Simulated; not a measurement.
In r²SCAN+D4 in a plane-wave PAW code, Cs in the bcc (W type) structure (Im-3m) relaxes to a = 6.243 Å. Cs has 8 nearest neighbours from 5.41 Å (cubic).

Electronic character: metallic (no gap).

Measured, for comparison: a (Å) 6.039 [static lattice; 0 K; as given in Gábor I. Csonka, John P. Perdew, Adrienn Ruzsinszky et al., Physical Review B (2009), arXiv:0903.4037] against 6.243. The calculation is for a static lattice.

Symmetry was held in the r²SCAN+D4 relaxation. The pairwise dispersion correction was not fitted to metals. Spin–orbit coupling is left out wherever it is not named.

Potentials: the earlier of the program's two PAW sets. The files were generated under PBE; for other functionals the program regenerates the frozen cores, and for LDA and PBEsol the local potential too.
